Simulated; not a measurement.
System: rock-salt CaTe. Method: PBEsol (PAW).

Run with plane-wave cutoff 520 eV, 10×10×10 k mesh, Fermi–Dirac smearing 0.01 eV, scalar-relativistic PAW data made under PBE.

Energies at three volumes about the minimum:

```csv
V (Å³/atom),E − E_lowest (meV/atom)
30.518,1.64
31.141,0.00
31.763,1.52
```

Q: Fit a parabola by hand: where is the minimum, what lattice constant follows, and what is the bulk modulus?

A: Slopes: (0.00 − 1.64)/(31.141 − 30.518) = -2.632 and (1.52 − 0.00)/(31.763 − 31.141) = 2.444 meV/Å³. Curvature E″ = 2 × (2.444 − (-2.632))/(31.763 − 30.518) = 8.154 meV/Å⁶. From the middle of the first interval, the slope vanishes at V0 = 30.8295 − (-2.632)/8.154 = 31.152 Å³/atom. B = V0 E″ = 31.152 × 8.154 meV/Å³ × 0.1602 GPa per meV/Å³ = 40.7 GPa. With 8 atoms in the cube, a = (8 × 31.152)^(1/3) = 6.293 Å. The full Birch–Murnaghan fit to all volumes gives V0 = 31.142 Å³/atom and B0 = 40.6 GPa.

Measured, for comparison: bulk modulus 41.8 GPa (temperature not stated, no zero-point or thermal correction; as tabulated in Roshan et al. (2021), arXiv:2110.13857); lattice constant a 6.348 Å (room temperature, no zero-point or thermal correction; as tabulated in Lucero et al. (2012), arXiv:1111.4515). Computed less measured: bulk modulus -2.9 % (against room or unstated temperature, where such soft solids are markedly softer).
